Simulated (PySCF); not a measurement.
**`FCCl`: ΔSCF against reference XPS values**

Measured values to reproduce (core binding energies): C 1s of C2 295.04 eV [1]; C 1s of C2 295.04 eV [2]. Sources and the comparison follow the method.

Compound: CH2ClF.
Geometry (PBE0-D3(BJ)/def2-SVP, Å), atoms numbered from 1 in this order:
```xyz
5
CH2ClF angstrom
F      0.9723   -0.9463    0.0796
C      0.1061    0.0791   -0.0105
Cl    -1.5702   -0.4918    0.0854
H      0.2654    0.7753    0.8257
H      0.2268    0.5839   -0.9801
```

Level of theory: PySCF 2.14.0, delta-SCF UKS SCAN, pcX-2 on the ionised atom, pcseg-1 elsewhere, spin-free X2C. These are vertical core ionisation energies against the vacuum level, from separate self-consistent calculations with and without the core hole.

| atom | environment | level | this calculation (eV) | reference (eV) | difference (eV) | source |
| --- | --- | --- | --- | --- | --- | --- |
| C2 | sp3 C–F carbon | C 1s | 295.22 | 295.04 | +0.18 | [1] |
| C2 | sp3 C–F carbon | C 1s | 295.22 | 295.04 | +0.18 | [2] |

[1] measured, gas; Thomas, Saethre, Boerve, Bozek, Huttula, Kukk, J. Phys. Chem. A 2004, 108, 4983 (carbon 1s photoelectron spectroscopy of halomethanes) Note: vertical.
[2] measured, gas; Wang, Chong, Molecules 2025, 30, 2887 (The role of exchange energy in modeling core-electron binding energies of strongly polar bonds) Note: vertical.

Task: How far is it from the measured entries?

Result: The one measured value differs by +0.18 eV, too little evidence for a typical error. The calculation is vertical and has no vibrational structure, and measured positions depend on the energy calibration.

Task: What does the calculation give for the levels without a reference value here?

Result: F1 F 1s 693.64 eV; Cl3 Cl 1s 2829.26 eV; Cl3 Cl 2p3/2 206.66 eV.

Spin–orbit coupling isn't in the SCF: each 2p doublet comes from a relaxed spin-free hole plus a matrix of the shell (mean-field spin–orbit coupling and the ground-state 2p splitting), with 2p3/2 averaged over its two sublevels. 2p1/2 minus 2p3/2 (ligand field included): Cl 1.65 eV. Geometry: PBE0-D3(BJ)/def2-SVP; no solvent, vibrations or thermal averaging.

Timing: the PySCF run behind this (5 atoms in its input) took 5.8 s (wall time) on one thread of Arm Neoverse V2, with a peak memory of 0.32 GiB. The host was shared with other jobs.
